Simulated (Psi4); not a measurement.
# SF4 (sulfur tetrafluoride): CAM-B3LYP/6-311+G(d,p)

Aim: the vertical ionisation energy of SF4 (sulfur tetrafluoride) at CAM-B3LYP/6-311+G**, from 2 runs. 

The results are computed with Psi4 1.11.

1 further run of the same task is left out (set aside as unsound or not needed).

**The experiment to reproduce.**

From NIST CCCBDB, for the gas: dipole moment 0.63 D.

The runs below are set against these values where they give the same quantity.

## 1. The molecule

SF4 has 5 atoms, charge 0, and is taken as a singlet. As SMILES, `FS(F)(F)F`. The coordinates come from a PBE0-D4/def2-TZVP relaxation.

Bond lengths: F1–S2 1.553 Å, S2–F3 1.649 Å, S2–F4 1.649 Å, S2–F5 1.553 Å. Angles: F1–S2–F3 87.6°, F1–S2–F4 87.6°, F1–S2–F5 101.3°, F3–S2–F4 172.5°, F3–S2–F5 87.6°, F4–S2–F5 87.6°.

## 2. A single-point energy at CAM-B3LYP/6-311+G(d,p)

f4s.dat

```
memory 1600 MB

molecule molecule1 {
  F
  S 1 R2
  F 2 R3 1 A3
  F 2 R4 1 A4 3 D4
  F 2 R5 1 A5 4 D5

  R2 = 1.553097
  R3 = 1.648978
  A3 = 87.63915
  R4 = 1.649013
  A4 = 87.63669
  D4 = -174.22869
  R5 = 1.55309
  A5 = 101.28129
  D5 = 87.1125
  symmetry c1
  no_reorient
  no_com
}

set basis 6-311+G**
set reference rks
set puream true
set e_convergence 1e-09
set d_convergence 1e-08
set scf_type pk
set dft_radial_points 99
set dft_spherical_points 590

e, wfn = energy('cam-b3lyp', return_wfn=True)
print_variables()
```

Command:

```bash
$ psi4 -n 1 f4s.dat f4s.out
```

f4s.out:

```text
[...]
  Running in c1 symmetry.
[...]
  Nuclear repulsion =  298.719021798972108
[...]
  Multiplicity = 1
[...]
  Nalpha       = 26
  Nbeta        = 26
[...]
    Number of basis functions: 118
[...]
   @RKS iter   1:  -797.33139374555196    2.21983e-01   6.82903e-03 ADIIS/DIIS
[...]
   @RKS iter  12:  -797.52803596255740   -3.41061e-12   1.76902e-09 DIIS
[...]
    Orbital Energies [Eh]
    ---------------------
    Doubly Occupied:
       1A    -89.244539     2A    -24.854443     3A    -24.854438
       4A    -24.777958     5A    -24.777935     6A     -8.306024
       7A     -6.270531     8A     -6.269464     9A     -6.261690
      10A     -1.467294    11A     -1.392618    12A     -1.318632
      13A     -1.300173    14A     -0.899134    15A     -0.730826
      16A     -0.712559    17A     -0.699264    18A     -0.628492
      19A     -0.602629    20A     -0.589800    21A     -0.583887
      22A     -0.533386    23A     -0.525577    24A     -0.512534
      25A     -0.504687    26A     -0.430913
[...]
  @RKS Final Energy:  -797.52803596255740
   => Energetics <=
    Nuclear Repulsion Energy =            298.7190217989721077
    One-Electron Energy =               -1699.2394597067841460
    Two-Electron Energy =                 653.9419864626240724
    DFT Exchange-Correlation Energy =     -50.9495845173694022
    Empirical Dispersion Energy =           0.0000000000000000
    VV10 Nonlocal Energy =                  0.0000000000000000
    Total Energy =                       -797.5280359625573965
[...]
 Multipole Moments:
 ------------------------------------------------------------------------------------
     Multipole            Electronic (a.u.)      Nuclear  (a.u.)        Total (a.u.)
 ------------------------------------------------------------------------------------
 L = 1.  Multiply by 2.5417464519 to convert [e a0] to [Debye]
 Dipole X            :         -0.1812026            0.4790621            0.2978595
 Dipole Y            :         -0.0092632            0.0241249            0.0148618
 Dipole Z            :         -0.1488445            0.3933970            0.2445525
 Magnitude           :                                                    0.3856774
[...]
```

It took 31 s on 1 thread of AMD EPYC 7R43 (Zen 3), shared host; peak memory 0.87 GiB.

## 3. The doublet cation: energy and forces at UCAM-B3LYP/6-311+G(d,p)

run.py

```python
import psi4

psi4.set_memory('1600 MB')
psi4.set_num_threads(1)
psi4.core.set_output_file('output.dat', False)

geom = psi4.geometry("""
1 2
F     -0.561200    -0.228000     1.172800
S      0.064000    -0.357400    -0.243000
F      1.536700    -0.462000     0.491400
F     -1.440100    -0.077300    -0.858200
F      0.400600     1.124600    -0.563100
symmetry c1
no_reorient
no_com
""")

options = {'basis': '6-311+G**', 'reference': 'uks', 'puream': True, 'e_convergence': 1e-09, 'd_convergence': 1e-08, 'scf_type': 'pk', 'dft_radial_points': 99, 'dft_spherical_points': 590, 'maxiter': 100}
psi4.set_options(options)

e_tot, wfn = psi4.gradient("cam-b3lyp", return_wfn=True)
print('gradient / Eh bohr^-1')
print(e_tot.np.round(6))
print(f'energy = {wfn.energy():.10f} Eh')
```

Command:

```bash
$ python run.py
```

output.dat:

```text
[...]
  Running in c1 symmetry.
[...]
  Nuclear repulsion =  298.719038940446751
[...]
  Multiplicity = 2
[...]
  Nalpha       = 26
  Nbeta        = 25
[...]
    Number of basis functions: 118
[...]
   @UKS iter   1:  -796.77759732284494    7.75780e-01   6.99963e-03 DIIS/ADIIS
[...]
   @UKS iter  16:  -797.04561835635491   -1.30740e-11   7.30039e-09 DIIS
[...]
   @S^2 Observed:                7.626618074E-01
[...]
    Orbital Energies [Eh]
    ---------------------
    Alpha Occupied:
       1A    -89.583680     2A    -25.125991     3A    -25.125984
       4A    -25.123066     5A    -25.123056     6A     -8.640457
       7A     -6.604590     8A     -6.602809     9A     -6.602686
      10A     -1.749408    11A     -1.657811    12A     -1.645375
      13A     -1.612992    14A     -1.198831    15A     -1.019581
      16A     -0.998965    17A     -0.990944    18A     -0.902783
      19A     -0.893763    20A     -0.882463    21A     -0.843216
      22A     -0.837666    23A     -0.827171    24A     -0.804488
      25A     -0.797863    26A     -0.777138
    Alpha Virtual:
[...]
  @UKS Final Energy:  -797.04561835635491
   => Energetics <=
    Nuclear Repulsion Energy =            298.7190389404467510
    One-Electron Energy =               -1683.7020182349583592
    Two-Electron Energy =                 638.5843989877972717
    DFT Exchange-Correlation Energy =     -50.6470380496406776
    Empirical Dispersion Energy =           0.0000000000000000
    VV10 Nonlocal Energy =                  0.0000000000000000
    Total Energy =                       -797.0456183563549075
[...]
 Multipole Moments:
 ------------------------------------------------------------------------------------
     Multipole            Electronic (a.u.)      Nuclear  (a.u.)        Total (a.u.)
 ------------------------------------------------------------------------------------
 L = 1.  Multiply by 2.5417464519 to convert [e a0] to [Debye]
 Dipole X            :         -0.6982167            0.8465973            0.1483806
 Dipole Y            :          3.9008560           -4.7294176           -0.8285616
 Dipole Z            :          2.6528082           -3.2161249           -0.5633167
 Magnitude           :                                                    1.0128459
[...]
  -Total Gradient:
     Atom            X                  Y                   Z
    ------   -----------------  -----------------  -----------------
       1       -0.001496731352     0.014708661142     0.007481708450
       2        0.014863431958    -0.082988520560    -0.056421687585
       3        0.003028997976     0.027072275901     0.022764696751
       4       -0.013087234435     0.029160032999     0.015460152244
       5       -0.003323860856     0.012133013191     0.010773312795
[...]
```

The script printed:

```text
gradient / Eh bohr^-1
[[-0.001497  0.014709  0.007482]
 [ 0.014863 -0.082989 -0.056422]
 [ 0.003029  0.027072  0.022765]
 [-0.013087  0.02916   0.01546 ]
 [-0.003324  0.012133  0.010773]]
energy = -797.0456183564 Eh
```

Run time: 75 s. Hardware: 1 thread of AMD EPYC 7R43 (Zen 3), shared host; peak memory 0.86 GiB.

## 4. Results

Level: CAM-B3LYP/6-311+G**.

| quantity | value |
| --- | --- |
| singlet SF4: total energy | -797.52804 Eh |
| singlet SF4: dipole moment | 0.98 D |
| singlet SF4: HOMO energy | -11.73 eV |
| singlet SF4: LUMO energy | -1.31 eV |
| singlet SF4: HOMO–LUMO gap | 10.42 eV |
| doublet cation: total energy | -797.04562 Eh |
| doublet cation: HOMO energy (highest over α and β) | -21.15 eV |
| doublet cation: LUMO energy (lowest over α and β) | -14.53 eV |
| doublet cation: ⟨S²⟩ | 0.763 |
| doublet cation: largest force on an atom | 5.217 eV/Å |
| vertical ionisation energy (to the doublet cation) | 13.127 eV |

What this shows: The vertical ionisation energy comes to 13.13 eV (303 kcal/mol). −ε(HOMO) before ionisation, 11.73 eV, is 1.40 eV below this ionisation energy. At CAM-B3LYP/6-311+G**: The measured dipole moment is 0.63 D (NIST CCCBDB); the computed value is 0.35 D (56 %) too high.
